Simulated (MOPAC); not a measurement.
Input file for MOPAC: PM6 on C2H7N (SMILES CNC), a point of a torsion scan.

```
PM6 1SCF PRECISE CHARGE=0 THREADS=1
C2H7N

C      1.22491106 1     0.12094928 1     0.11498274 1
N     -0.00994105 1     0.01591056 1    -0.64116732 1
C     -1.16126748 1    -0.36074790 1     0.15006642 1
H      1.79228187 1    -0.81750318 1     0.17124135 1
H      1.00741514 1     0.46802050 1     1.12246744 1
H      1.86595410 1     0.85982503 1    -0.37168839 1
H      0.10940344 1    -0.62088106 1    -1.42136892 1
H     -1.05534715 1    -1.32929928 1     0.66458152 1
H     -2.03353180 1    -0.40891922 1    -0.49997439 1
H     -1.33283926 1     0.40960458 1     0.90208276 1
```

Output:

```
*******************************************************************************
 **                                                                           **
 **                              MOPAC v23.2.5                                **
 **                                                                           **
 *******************************************************************************
 ** MOPAC's Digital Object Identifier: https://doi.org/10.5281/zenodo.6511958 **
 **                                                                           **
 ** Please cite the open-source release paper for use of this MOPAC version:  **
 ** J. E. Moussa and J. J. P. Stewart (2026)                                  **
 ** MOPAC: An open-source semiempirical molecular orbital program             **
 ** J. Open Source Softw., 11(119), 8025, https://doi.org/10.21105/joss.08025 **
 *******************************************************************************

                              PM6 CALCULATION RESULTS

 *******************************************************************************
 *  PM6        - The PM6 Hamiltonian to be used
 *
 *
 *
 *                 CHARGE ON SYSTEM = 0
 *
 *
 *
 *  PRECISE    - TIGHTER CRITERIA TO BE USED
 *  1SCF       - DO 1 SCF AND THEN STOP
 *  THREADS=1  - MULTI-THREADING NOT USED
 *  T=         - A TIME OF 172800.0 SECONDS REQUESTED
 *  DUMP=N     - RESTART FILE WRITTEN EVERY 7200.0 SECONDS REQUESTED
 *******************************************************************************
PM6 1SCF PRECISE CHARGE=0 THREADS=1
 C2H7N

   ATOM   CHEMICAL          X               Y               Z
  NUMBER   SYMBOL      (ANGSTROMS)     (ANGSTROMS)     (ANGSTROMS)

     1       C          1.22491106  *   0.12094928  *   0.11498274  *
     2       N         -0.00994105  *   0.01591056  *  -0.64116732  *
     3       C         -1.16126748  *  -0.36074790  *   0.15006642  *
     4       H          1.79228187  *  -0.81750318  *   0.17124135  *
     5       H          1.00741514  *   0.46802050  *   1.12246744  *
     6       H          1.86595410  *   0.85982503  *  -0.37168839  *
     7       H          0.10940344  *  -0.62088106  *  -1.42136892  *
     8       H         -1.05534715  *  -1.32929928  *   0.66458152  *
     9       H         -2.03353180  *  -0.40891922  *  -0.49997439  *
    10       H         -1.33283926  *   0.40960458  *   0.90208276  *



          CARTESIAN COORDINATES

    NO.       ATOM           X           Y           Z

     1         C          1.2249      0.1209      0.1150
     2         N         -0.0099      0.0159     -0.6412
     3         C         -1.1613     -0.3607      0.1501
     4         H          1.7923     -0.8175      0.1712
     5         H          1.0074      0.4680      1.1225
     6         H          1.8660      0.8598     -0.3717
     7         H          0.1094     -0.6209     -1.4214
     8         H         -1.0553     -1.3293      0.6646
     9         H         -2.0335     -0.4089     -0.5000
    10         H         -1.3328      0.4096      0.9021

 General Reference for PM6:
 "Optimization of Parameters for Semiempirical Methods V: Modification of NDDO Approximations
 and Application to 70 Elements", J. J. P. Stewart, J. Mol. Mod., 13, 1173-1213 (2007)
 URL: https://link.springer.com/article/10.1007/s00894-007-0233-4

           Empirical Formula: C2 H7 N  =    10 atoms



      MOLECULAR POINT GROUP   :   C1


      RHF CALCULATION, NO. OF DOUBLY OCCUPIED LEVELS = 10


 -------------------------------------------------------------------------------
 PM6 1SCF PRECISE CHARGE=0 THREADS=1
 C2H7N



     1SCF WAS SPECIFIED, SO BFGS WAS NOT USED
     SCF FIELD WAS ACHIEVED


                              PM6 CALCULATION
                                                       MOPAC v23.2.5 Linux




          FINAL HEAT OF FORMATION =         -0.15077 KCAL/MOL =      -0.63082 KJ/MOL


          COSMO AREA              =         91.94 SQUARE ANGSTROMS
          COSMO VOLUME            =         74.13 CUBIC ANGSTROMS

          IONIZATION POTENTIAL    =          8.655637 EV
          HOMO LUMO ENERGIES (EV) =         -8.656  3.238
          NO. OF FILLED LEVELS    =         10
          MOLECULAR WEIGHT        =         45.0840         POINT GROUP:  C1

          MOLECULAR DIMENSIONS (Angstroms)

            Atom       Atom       Distance
            H     9    H     6     4.10270
            H    10    H     7     2.75336
            H     4    H     6     1.63551


          SCF CALCULATIONS        =          1





   ATOM   CHEMICAL          X               Y               Z
  NUMBER   SYMBOL      (ANGSTROMS)     (ANGSTROMS)     (ANGSTROMS)

     1       C          1.22491106  *   0.12094928  *   0.11498274  *
     2       N         -0.00994105  *   0.01591056  *  -0.64116732  *
     3       C         -1.16126748  *  -0.36074790  *   0.15006642  *
     4       H          1.79228187  *  -0.81750318  *   0.17124135  *
     5       H          1.00741514  *   0.46802050  *   1.12246744  *
     6       H          1.86595410  *   0.85982503  *  -0.37168839  *
     7       H          0.10940344  *  -0.62088106  *  -1.42136892  *
     8       H         -1.05534715  *  -1.32929928  *   0.66458152  *
     9       H         -2.03353180  *  -0.40891922  *  -0.49997439  *
    10       H         -1.33283926  *   0.40960458  *   0.90208276  *

                             CARTESIAN COORDINATES

   1    C        1.224911060     0.120949280     0.114982740
   2    N       -0.009941050     0.015910560    -0.641167320
   3    C       -1.161267480    -0.360747900     0.150066420
   4    H        1.792281870    -0.817503180     0.171241350
   5    H        1.007415140     0.468020500     1.122467440
   6    H        1.865954100     0.859825030    -0.371688390
   7    H        0.109403440    -0.620881060    -1.421368920
   8    H       -1.055347150    -1.329299280     0.664581520
   9    H       -2.033531800    -0.408919220    -0.499974390
  10    H       -1.332839260     0.409604580     0.902082760


           Empirical Formula: C2 H7 N  =    10 atoms



      MOLECULAR POINT GROUP   :   C1


                  EIGENVALUES
 -31.35911 -25.01499 -22.41592 -17.11349 -15.27677 -15.14824 -13.49297 -12.67528
 -12.63163  -8.65564   3.23751   5.07525   5.47350   5.63165   5.73058   5.96754
   6.39687   6.68993   7.05959


              NET ATOMIC CHARGES AND DIPOLE CONTRIBUTIONS

  ATOM NO.   TYPE          CHARGE      No. of ELECS.   s-Pop       p-Pop
    1          C          -0.336095        4.3361     1.07942     3.25668
    2          N          -0.375771        5.3758     1.57708     3.79869
    3          C          -0.334203        4.3342     1.07963     3.25458
    4          H           0.118087        0.8819     0.88191
    5          H           0.149123        0.8509     0.85088
    6          H           0.153903        0.8461     0.84610
    7          H           0.205474        0.7945     0.79453
    8          H           0.117095        0.8829     0.88290
    9          H           0.149710        0.8503     0.85029
   10          H           0.152676        0.8473     0.84732
 DIPOLE           X         Y         Z       TOTAL
 POINT-CHG.     0.097    -0.492     0.630     0.805
 HYBRID         0.202    -0.976     0.191     1.015
 SUM            0.299    -1.468     0.821     1.709


          ATOMIC ORBITAL ELECTRON POPULATIONS

     Atom    s        px        py        pz
    1  C   1.07942   0.99568   1.14775   1.11324
    2  N   1.57708   1.04818   1.59352   1.15699
    3  C   1.07963   1.01739   1.13299   1.10420
    4  H   0.88191
    5  H   0.85088
    6  H   0.84610
    7  H   0.79453
    8  H   0.88290
    9  H   0.85029
   10  H   0.84732

 **********************
 *                    *
 * JOB ENDED NORMALLY *
 *                    *
 **********************




 == MOPAC DONE ==
```

The run finished.

Cost: very roughly 0.03 core-seconds.
